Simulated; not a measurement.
# C₄H₈: geometry

Aim: geometry, for C₄H₈, with the cost of each level.

Program: an electronic-structure code. Level of theory: the levels named in each step. These are calculated values, not measurements.

**The experiment to reproduce.**

From “Infrared spectra of C2H4 dimer and trimer”, 2018, arxiv:1802.03626, for the gas of C4H8 at 2.5 K: rotational constant 0.499 cm⁻¹.

The runs below are set against these values where they give the same quantity.

### Step 1. The starting structure

Bond lengths: C1–C2 1.316 Å, C3–C4 1.317 Å, C1–H5 1.078 Å, C1–H6 1.078 Å, C2–H7 1.078 Å, C2–H8 1.078 Å, C3–H9 1.078 Å, C3–H10 1.078 Å, C4–H11 1.078 Å, C4–H12 1.078 Å. Angles: C1–C2–H7 122.0°, C1–C2–H8 122.2°, H7–C2–H8 115.7°, C2–C1–H5 121.9°, C2–C1–H6 122.2°, H5–C1–H6 115.9°, C3–C4–H11 121.9°, C3–C4–H12 122.1°, H11–C4–H12 116.0°, C4–C3–H9 122.0°, C4–C3–H10 122.0°, H9–C3–H10 116.0°.

As a file:

```xyz
12

C    -0.3543    0.8707    2.6408
C    -0.0075    0.1095    1.6244
C    -0.2806   -0.0207   -2.1334
C     0.6426   -0.9594   -2.1319
H    -0.6526    1.8975    2.5079
H    -0.3591    0.5068    3.6553
H     0.2906   -0.9177    1.7554
H    -0.0040    0.4721    0.6095
H    -0.0358    1.0207   -2.2676
H    -1.3262   -0.2468   -2.0003
H     0.3972   -2.0000   -1.9951
H     1.6883   -0.7335   -2.2639
```

### Step 2. A rough first relaxation, PBE-D4/def2-SVP

The input, input.yaml:

```yaml
crystal:
  periodic: [false, false, false]
  atoms:
    - { symbol: C, position_ang: [-0.35429, 0.87068, 2.64076] }
    - { symbol: C, position_ang: [-0.00751, 0.10949, 1.62444] }
    - { symbol: C, position_ang: [-0.28064, -0.02069, -2.13336] }
    - { symbol: C, position_ang: [0.64258, -0.9594, -2.13193] }
    - { symbol: H, position_ang: [-0.65265, 1.89754, 2.50787] }
    - { symbol: H, position_ang: [-0.35914, 0.50678, 3.65525] }
    - { symbol: H, position_ang: [0.29064, -0.91775, 1.75542] }
    - { symbol: H, position_ang: [-0.00398, 0.47211, 0.6095] }
    - { symbol: H, position_ang: [-0.03578, 1.02069, -2.26764] }
    - { symbol: H, position_ang: [-1.32623, -0.24683, -2.00029] }
    - { symbol: H, position_ang: [0.39721, -2.00003, -1.99511] }
    - { symbol: H, position_ang: [1.68834, -0.73347, -2.26392] }
basis:
  gaussian: { orbitals: def2-SVP }
hamiltonian:
  xc: pbe
  dispersion: d4
relax:
  f_tol: 0.03
  max_steps: 200
```

Started as:

```bash
$ dft run input.yaml --threads 4 --pin off --max-ram 10240MiB --backend cpu --events-out ev --progress --plain --runs-dir out
```

Log, shortened:

```text
Warning: RAYON_NUM_THREADS=4 ignored (pool sized by the plan → 4); use --threads N
[...]
Functional definition: PBE
[...]
1096 factors; their error is unknown
[...]
mean field -4267.26922796 eV, -156.8192516684 hartree, gradient 1.6e-5 eV, S^2 0.000000; 0 other end points of the search recorded, 0 dependent functions left out
[...]
reference -4267.26926374 eV, -156.8192529834 hartree; 16, 16 occupied and 80, 80 virtual orbitals, 1096 factors
relax step   1: F+E_penalty+E_count = -4267.40471058 eV  Δ(F+E_penalty+E_count) = +0.000e0 eV  max|allowed force component| = 8.694e-1 eV/Å  Δτ_max = 0.0000 Å  (25 SCF iters, accepted)
[...]
relax step   4: F+E_penalty+E_count = -4267.53166046 eV  Δ(F+E_penalty+E_count) = -7.551e-4 eV  max|allowed force component| = 9.400e-2 eV/Å  Δτ_max = 0.0687 Å  (27 SCF iters, accepted)
[...]
relax step   7: F+E_penalty+E_count = -4267.53398254 eV  Δ(F+E_penalty+E_count) = -7.938e-4 eV  max|allowed force component| = 2.888e-2 eV/Å  Δτ_max = 0.0611 Å  (27 SCF iters, accepted)
[...]
relax step  10: F+E_penalty+E_count = -4267.53608620 eV  Δ(F+E_penalty+E_count) = -6.853e-4 eV  max|allowed force component| = 3.970e-3 eV/Å  Δτ_max = 0.0327 Å  (28 SCF iters, accepted)
[...]
relax step  13: F+E_penalty+E_count = -4267.53186278 eV  Δ(F+E_penalty+E_count) = +5.214e-3 eV  max|allowed force component| = 1.449e-1 eV/Å  Δτ_max = 0.0319 Å  (27 SCF iters, rejected (line search))
[...]
relax step  14: F+E_penalty+E_count = -4267.53734444 eV  Δ(F+E_penalty+E_count) = -2.679e-4 eV  max|allowed force component| = 9.009e-3 eV/Å  Δτ_max = 0.0154 Å  (29 SCF iters, accepted)
1096 factors; their error is unknown
mean field -4267.40533880 eV, -156.8242536497 hartree, gradient 1.7e-5 eV, S^2 0.000000; 1 other end points of the search recorded, 0 dependent functions left out
[...]
reference -4267.40537539 eV, -156.8242549942 hartree; 16, 16 occupied and 80, 80 virtual orbitals, 1096 factors
Total energy: -4267.53738103 eV, -156.8291061122 hartree
Atom 0 at    -0.380964     0.875872     2.595299 Å, force     0.002817    -0.009009     0.001134 eV/Å
Atom 1 at     0.044232    -0.089660     1.767340 Å, force    -0.001307     0.005636    -0.002294 eV/Å
Atom 2 at    -0.304794     0.082493    -2.205589 Å, force    -0.003387     0.001303     0.001674 eV/Å
Atom 3 at     0.640888    -0.867612    -2.158570 Å, force     0.002987    -0.001105     0.001333 eV/Å
Atom 4 at    -0.640503     1.882296     2.226925 Å, force     0.000391    -0.002017    -0.001062 eV/Å
Atom 5 at    -0.488442     0.705701     3.679563 Å, force    -0.002005     0.004802    -0.003732 eV/Å
Atom 6 at     0.303328    -1.095021     2.139812 Å, force    -0.000991     0.002488     0.001749 eV/Å
Atom 7 at     0.152863     0.076128     0.682480 Å, force     0.002398    -0.005649     0.001788 eV/Å
Atom 8 at    -0.086810     1.100311    -2.568582 Å, force     0.002172     0.002589    -0.000826 eV/Å
Atom 9 at    -1.340180    -0.114514    -1.882507 Å, force    -0.002228    -0.000996     0.000965 eV/Å
Atom 10 at     0.421858    -1.885254    -1.795401 Å, force    -0.001574     0.000301     0.001589 eV/Å
Atom 11 at     1.677073    -0.671618    -2.479781 Å, force     0.000726     0.001656    -0.002320 eV/Å
Dipole moment:     0.004965    -0.010288    -0.057986 e Å
```

Run time: 21 s. Hardware: 4 threads of Intel Xeon at 2.50GHz (Skylake/Cascade Lake), shared host; peak memory 0.13 GiB.

The steps of the relaxation:

```csv
step,energy from step 1 (eV),largest force component (eV/Å)
1,0.0000,0.8694
2,-0.1188,0.2159
3,-0.1262,0.1038
4,-0.1269,0.0940
5,-0.1273,0.0705
6,-0.1285,0.0122
7,-0.1293,0.0289
8,-0.1294,0.0934
9,-0.1307,0.0559
10,-0.1314,0.0040
11,-0.1324,0.0325
12,-0.1296,0.2195
13,-0.1272,0.1449
14,-0.1326,0.0090
```

Step 1 is the start. Steps 12, 13 were tried and not accepted.

Before: Bond lengths: C1–C2 1.316 Å, C3–C4 1.317 Å, C1–H5 1.078 Å, C1–H6 1.078 Å, C2–H7 1.078 Å, C2–H8 1.078 Å, C3–H9 1.078 Å, C3–H10 1.078 Å, C4–H11 1.078 Å, C4–H12 1.078 Å. Angles: C1–C2–H7 122.0°, C1–C2–H8 122.2°, H7–C2–H8 115.7°, C2–C1–H5 121.9°, C2–C1–H6 122.2°, H5–C1–H6 115.9°, C3–C4–H11 121.9°, C3–C4–H12 122.1°, H11–C4–H12 116.0°, C4–C3–H9 122.0°, C4–C3–H10 122.0°, H9–C3–H10 116.0°.

After: Bond lengths: C1–C2 1.341 Å, C3–C4 1.341 Å, C1–H5 1.103 Å, C1–H6 1.103 Å, C2–H7 1.103 Å, C2–H8 1.103 Å, C3–H9 1.102 Å, C3–H10 1.102 Å, C4–H11 1.102 Å, C4–H12 1.102 Å. Angles: C1–C2–H7 121.5°, C1–C2–H8 122.0°, H7–C2–H8 116.5°, C2–C1–H5 121.7°, C2–C1–H6 121.8°, H5–C1–H6 116.5°, C3–C4–H11 121.7°, C3–C4–H12 121.8°, H11–C4–H12 116.5°, C4–C3–H9 121.7°, C4–C3–H10 121.7°, H9–C3–H10 116.6°.

[end of part 1 of 2]
